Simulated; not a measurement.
With the unnamed program at the r²SCAN level (PAW), In2O3 in the corundum structure (R-3c) relaxes to a = 5.508 Å, c = 14.562 Å. Its formation energy from the elements is -1.80 eV/atom, with no fitted shifts.

It is gapped at this level: 1.80 eV (indirect). The screened hybrid HSE06 puts the gap at 2.73 eV. Gap from r²SCAN with spin–orbit coupling: 1.80 eV. Electrons at the band edge weigh 0.19 mₑ (isotropic). The hole mass is 0.70, 2.7, 16 mₑ (principal values).

The bulk modulus is 172 GPa. Bader charges are In +1.95, O -1.30 e.

Measured, for comparison: gap (eV) 3.02 [optical gap; temperature not stated; as given in Jiangang He, Cesare Franchini, Journal of Physics Condensed Matter (2017), arXiv:1706.08159] against 1.80 (1.80 with spin–orbit coupling); HSE06 2.73. The calculation is for a static lattice.

The first step of the workflow began from a Materials Project structure, measured or hypothetical; the Crystallography Open Database files this formula in space group No. 167, but the cells were not matched. It is not the phase usual at ambient conditions (space group No. 206). The cell was relaxed with r²SCAN under the symmetry of its start; whether a distortion lowers the energy is not shown. The references are the lowest solids computed at this level, not always the standard phases (solids in place of the gases). Spin–orbit coupling is left out wherever it is not named.

Potentials: the later of the program's two PAW sets.
